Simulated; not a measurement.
# The fluorine atom (doublet): the correlation ladder, def2-SVPD

Aim: climb from Hartree-Fock through coupled cluster and multireference methods for the fluorine atom (doublet) at one geometry and basis, and see what each rung misses.

Computed with an electronic-structure code, Gaussian basis. Level: def2-SVPD, core rule «outside noble gas», up to 1 orbitals frozen.

To be run: UHF; CCSD(T) on ROHF; CCSD(T) on UHF; BCCD(T) on ROHF; CISD; CCSDT(Q) on ROHF; CCSDT(Q) on UHF; CISDTQ; CASSCF and MRCISD+Q, 7 electrons in 4 orbitals; CASSCF and MRCISD+Q(relaxed), 7 electrons in 4 orbitals; CASSCF and NEVPT4(SD), 7 electrons in 4 orbitals; CASSCF and NEVPT2, 7 electrons in 4 orbitals.

**1. The atom**

A free atom, in its lowest state of this spin that the program finds.

1 atom, charge 0, spin multiplicity 2.

In the tables R marks a restricted open-shell determinant and U an unrestricted one; 'valence' is the active space of 7 electrons in 4 orbitals; energies count from the table's Hartree-Fock row.

**2. UHF**

in.yaml reads:

```yaml
crystal:
  periodic: [false, false, false]
  atoms:
    - {symbol: F, position_ang: [0.000000, 0.000000, 0.000000]}
basis:
  gaussian: {orbitals: def2-SVPD}
magnetization: {spin_polarized: true, initial_magnetization: 1}
hamiltonian: {xc: hf}
output: {orbitals: {seedname: orbitals}}
```

Command:

```bash
> dft run in.yaml --threads 1 --pin off --events-out ev --progress --plain --max-ram 2393MiB
```

Standard output:

```text
Functional definition: HF
  name "HF"
  cite "Fock, Z. Phys. 61, 126 (1930) doi:10.1007/BF01340294"
  parent pbe
  exchange = exact_x
  correlation = 0
184 factors; their error is unknown
mean field evaluation 1: about -2701.4934 eV, gradient 7.1e0 eV
mean field evaluation 2: about -2701.6517 eV, gradient 2.3e0 eV
mean field evaluation 4: about -2701.6704 eV, gradient 1.9e-1 eV
mean field evaluation 8: about -2701.8075 eV, gradient 1.4e-4 eV
mean field evaluation 16: about -2701.8042 eV, gradient 3.6e-1 eV
mean field evaluation 32: about -2701.8047 eV, gradient 1.9e-1 eV
mean field -2701.80749179 eV, -99.2895939722 hartree, gradient 1.2e-5 eV, S^2 0.753627; 0 other end points of the search recorded, 0 dependent functions left out
reference -2701.80749179 eV, -99.2895939722 hartree; 5, 4 occupied and 18, 19 virtual orbitals, 184 factors
Total energy: -2701.80749179 eV, -99.2895939722 hartree
```

Run time: 0.06 s. Hardware: 1 thread of AMD EPYC 9R45, shared host.

From the report: ⟨S²⟩ of the determinant 0.754 (pure doublet: 0.75).

**3. CCSD(T) on ROHF**

in.yaml reads:

```yaml
crystal:
  periodic: [false, false, false]
  atoms:
    - {symbol: F, position_ang: [0.000000, 0.000000, 0.000000]}
basis:
  gaussian: {orbitals: def2-SVPD}
magnetization: {spin_polarized: false, initial_magnetization: 1}
correlation: {method: ccsd_t, electrons: outside_noble_gas}
```

Launched as before.

Standard output (excerpt; [...] marks lines left out):

```text
Functional definition: HF
  name "HF"
  cite "Fock, Z. Phys. 61, 126 (1930) doi:10.1007/BF01340294"
  parent pbe
[...]
123 factors; integrals over basis functions are off by at most 1.6e-4 eV
[...]
mean field -2701.70073019 eV, -99.2856705561 hartree, gradient 1.3e-6 eV, S^2 0.750000; 4 other end points of the search recorded, 0 dependent functions left out
1 core orbitals not correlated: weight in the atoms' cores, before any rotation towards them, 1.000 or more for the frozen orbitals, at most 0.000 for the correlated occupied ones
reference -2701.70073019 eV, -99.2856705561 hartree; 4, 3 occupied and 18, 19 virtual orbitals, 123 factors
second order -4.00598481 eV of doubles, -0.07907345 eV of singles
cycle   1  -4.31577959 eV  change   -2.3e-1 eV  update   3.6e-2
[...]
cycle   9  -4.40605177 eV  change    2.2e-6 eV  update   2.9e-6
perturbative correction -0.05173986 eV, -0.0019014049 hartree
Total energy: -2706.15852182 eV, -99.4494913769 hartree
```

It took 0.24 s on 1 thread of AMD EPYC 9R45, shared host.

From the report: correlation -4.4578 eV; T1 0.014; largest double amplitude 0.04.

**4. CCSD(T) on UHF**

in.yaml reads:

```yaml
crystal:
  periodic: [false, false, false]
  atoms:
    - {symbol: F, position_ang: [0.000000, 0.000000, 0.000000]}
basis:
  gaussian: {orbitals: def2-SVPD}
magnetization: {spin_polarized: true, initial_magnetization: 1}
correlation: {method: ccsd_t, electrons: outside_noble_gas}
```

Launched as before.

Standard output (excerpt; [...] marks lines left out):

```text
Functional definition: HF
  name "HF"
  cite "Fock, Z. Phys. 61, 126 (1930) doi:10.1007/BF01340294"
  parent pbe
[...]
123 factors; integrals over basis functions are off by at most 1.6e-4 eV
[...]
mean field -2701.80765941 eV, -99.2896001325 hartree, gradient 6.4e-7 eV, S^2 0.753628; 4 other end points of the search recorded, 0 dependent functions left out
1 core orbitals not correlated: weight in the atoms' cores, before any rotation towards them, 1.000 or more for the frozen orbitals, at most 0.000 for the correlated occupied ones
reference -2701.80765941 eV, -99.2896001325 hartree; 4, 3 occupied and 18, 19 virtual orbitals, 123 factors
second order -3.97633799 eV of doubles, -0.00000000 eV of singles
cycle   1  -4.20688655 eV  change   -2.3e-1 eV  update   3.6e-2
[...]
cycle   9  -4.30046339 eV  change    2.7e-6 eV  update   3.2e-6
perturbative correction -0.05108819 eV, -0.0018774562 hartree
Total energy: -2706.15921099 eV, -99.4495167032 hartree
```

Run time: 0.27 s. Hardware: 1 thread of AMD EPYC 9R45, shared host.

From the report: ⟨S²⟩ of the determinant 0.754 (pure doublet: 0.75); correlation -4.3516 eV; T1 0.010; largest double amplitude 0.04.

**5. BCCD(T) on ROHF**

in.yaml reads:

```yaml
crystal:
  periodic: [false, false, false]
  atoms:
    - {symbol: F, position_ang: [0.000000, 0.000000, 0.000000]}
basis:
  gaussian: {orbitals: def2-SVPD}
magnetization: {spin_polarized: false, initial_magnetization: 1}
correlation: {method: bccd_t, electrons: outside_noble_gas}
```

Launched as before.

Standard output (excerpt; [...] marks lines left out):

```text
Functional definition: HF
  name "HF"
  cite "Fock, Z. Phys. 61, 126 (1930) doi:10.1007/BF01340294"
  parent pbe
[...]
123 factors; integrals over basis functions are off by at most 1.6e-4 eV
[...]
mean field -2701.70073019 eV, -99.2856705561 hartree, gradient 1.3e-6 eV, S^2 0.750000; 4 other end points of the search recorded, 0 dependent functions left out
1 core orbitals not correlated: weight in the atoms' cores, before any rotation towards them, 1.000 or more for the frozen orbitals, at most 0.000 for the correlated occupied ones
reference -2701.70073019 eV, -99.2856705561 hartree; 4, 3 occupied and 18, 19 virtual orbitals, 123 factors
second order -4.00598481 eV of doubles, -0.07907345 eV of singles
cycle   1  -4.31658095 eV  change   -2.3e-1 eV  update   3.6e-2
[...]
cycle   9  -4.39863508 eV  change    3.4e-6 eV  update   2.4e-6
perturbative correction -0.05972234 eV, -0.0021947553 hartree
Total energy: -2706.15908761 eV, -99.4495121690 hartree
```

Run time: 0.33 s. Hardware: 1 thread of AMD EPYC 9R45, shared host.

From the report: correlation -4.4584 eV; largest double amplitude 0.04.

**6. CISD**

Edit in.yaml of step 5 so:

```diff
@@ -7,2 +7,2 @@
 magnetization: {spin_polarized: false, initial_magnetization: 1}
-correlation: {method: bccd_t, electrons: outside_noble_gas}
+correlation: {active_space: {ras: {orbitals: [3, 1, 18], electrons: 7, max_holes: 2, max_particles: 2}, fixed_orbitals: true}}
```

Launched as before.

Standard output:

```text
Functional definition: HF
  name "HF"
  cite "Fock, Z. Phys. 61, 126 (1930) doi:10.1007/BF01340294"
  parent pbe
  exchange = exact_x
  correlation = 0
123 factors; integrals over basis functions are off by at most 1.6e-4 eV
mean field evaluation 1: about -2701.5799 eV, gradient 6.0e0 eV
mean field evaluation 2: about -2701.5799 eV, gradient 6.0e0 eV
mean field evaluation 4: about -2701.7000 eV, gradient 4.8e-1 eV
mean field evaluation 8: about -2701.7007 eV, gradient 1.3e-4 eV
mean field evaluation 16: about -2701.7007 eV, gradient 2.6e-7 eV
mean field -2701.70073019 eV, -99.2856705561 hartree, gradient 1.3e-6 eV, S^2 0.750000; 3 other end points of the search recorded, 0 dependent functions left out
reference -2701.70073019 eV, -99.2856705561 hartree; 5, 4 occupied and 18, 19 virtual orbitals, 123 factors
state -2706.01255300 eV, -99.4441271217 hartree
Total energy: -2706.01255300 eV, -99.4441271217 hartree
```

Wall time 0.45 s (1 thread of AMD EPYC 9R45, shared host).

From the report: 1,074 determinants.

**7. CCSDT(Q) on ROHF**

in.yaml reads:

```yaml
crystal:
  periodic: [false, false, false]
  atoms:
    - {symbol: F, position_ang: [0.000000, 0.000000, 0.000000]}
basis:
  gaussian: {orbitals: def2-SVPD}
magnetization: {spin_polarized: false, initial_magnetization: 1}
correlation: {method: ccsdt_q, electrons: outside_noble_gas}
```

Launched as before.

Standard output (excerpt; [...] marks lines left out):

```text
Functional definition: HF
  name "HF"
  cite "Fock, Z. Phys. 61, 126 (1930) doi:10.1007/BF01340294"
  parent pbe
[...]
182 factors; integrals over basis functions are off by at most 2.2e-8 eV
[...]
mean field -2701.70072996 eV, -99.2856705474 hartree, gradient 6.8e-7 eV, S^2 0.750000; 4 other end points of the search recorded, 0 dependent functions left out
1 core orbitals not correlated: weight in the atoms' cores, before any rotation towards them, 1.000 or more for the frozen orbitals, at most 0.000 for the correlated occupied ones
reference -2701.70072996 eV, -99.2856705474 hartree; 4, 3 occupied and 18, 19 virtual orbitals, 182 factors
second order -4.00602347 eV of doubles, -0.07907351 eV of singles
cycle   1  -4.31580772 eV  change   -2.3e-1 eV  update   4.0e-2
[...]
cycle  13  -4.46318658 eV  change   -5.7e-7 eV  update   4.0e-7
perturbative correction -0.00171800 eV, -0.0000631352 hartree
Total energy: -2706.16563454 eV, -99.4497527643 hartree
```

Wall time 2.4 s (1 thread of AMD EPYC 9R45, shared host).

From the report: correlation -4.4649 eV; T1 0.013; largest double amplitude 0.04.

**8. CCSDT(Q) on UHF**

in.yaml reads:

```yaml
crystal:
  periodic: [false, false, false]
  atoms:
    - {symbol: F, position_ang: [0.000000, 0.000000, 0.000000]}
basis:
  gaussian: {orbitals: def2-SVPD}
magnetization: {spin_polarized: true, initial_magnetization: 1}
correlation: {method: ccsdt_q, electrons: outside_noble_gas}
```

The command is unchanged.

Standard output (excerpt; [...] marks lines left out):

```text
Functional definition: HF
  name "HF"
  cite "Fock, Z. Phys. 61, 126 (1930) doi:10.1007/BF01340294"
  parent pbe
[...]
182 factors; integrals over basis functions are off by at most 2.2e-8 eV
[...]
mean field -2701.80765933 eV, -99.2896001293 hartree, gradient 1.1e-6 eV, S^2 0.753628; 4 other end points of the search recorded, 0 dependent functions left out
1 core orbitals not correlated: weight in the atoms' cores, before any rotation towards them, 1.000 or more for the frozen orbitals, at most 0.000 for the correlated occupied ones
reference -2701.80765933 eV, -99.2896001293 hartree; 4, 3 occupied and 18, 19 virtual orbitals, 182 factors
second order -3.97637652 eV of doubles, -0.00000000 eV of singles
cycle   1  -4.20691461 eV  change   -2.3e-1 eV  update   4.0e-2
[...]
cycle  13  -4.35696373 eV  change   -5.8e-7 eV  update   4.4e-7
perturbative correction -0.00200437 eV, -0.0000736593 hartree
Total energy: -2706.16662743 eV, -99.4497892524 hartree
```

It took 2 s on 1 thread of AMD EPYC 9R45, shared host.

From the report: ⟨S²⟩ of the determinant 0.754 (pure doublet: 0.75); correlation -4.3590 eV; T1 0.009; largest double amplitude 0.04.

**9. CISDTQ**

in.yaml reads:

```yaml
crystal:
  periodic: [false, false, false]
  atoms:
    - {symbol: F, position_ang: [0.000000, 0.000000, 0.000000]}
basis:
  gaussian: {orbitals: def2-SVPD}
magnetization: {spin_polarized: false, initial_magnetization: 1}
correlation: {active_space: {ras: {orbitals: [3, 1, 18], electrons: 7, max_holes: 4, max_particles: 4}, fixed_orbitals: true}}
```

The command is unchanged.

Standard output:

```text
Functional definition: HF
  name "HF"
  cite "Fock, Z. Phys. 61, 126 (1930) doi:10.1007/BF01340294"
  parent pbe
  exchange = exact_x
  correlation = 0
123 factors; integrals over basis functions are off by at most 1.6e-4 eV
mean field evaluation 1: about -2701.5799 eV, gradient 6.0e0 eV
mean field evaluation 2: about -2701.5799 eV, gradient 6.0e0 eV
mean field evaluation 4: about -2701.7000 eV, gradient 4.8e-1 eV
mean field evaluation 8: about -2701.7007 eV, gradient 1.3e-4 eV
mean field evaluation 16: about -2701.7007 eV, gradient 2.6e-7 eV
mean field -2701.70073019 eV, -99.2856705561 hartree, gradient 1.3e-6 eV, S^2 0.750000; 3 other end points of the search recorded, 0 dependent functions left out
reference -2701.70073019 eV, -99.2856705561 hartree; 5, 4 occupied and 18, 19 virtual orbitals, 123 factors
state -2706.16294902 eV, -99.4496540733 hartree
Total energy: -2706.16294902 eV, -99.4496540733 hartree
```

Run time: 4.7 s. Hardware: 1 thread of AMD EPYC 9R45, shared host.

From the report: 130,161 determinants.

(Part 1 of 2 ends here.)
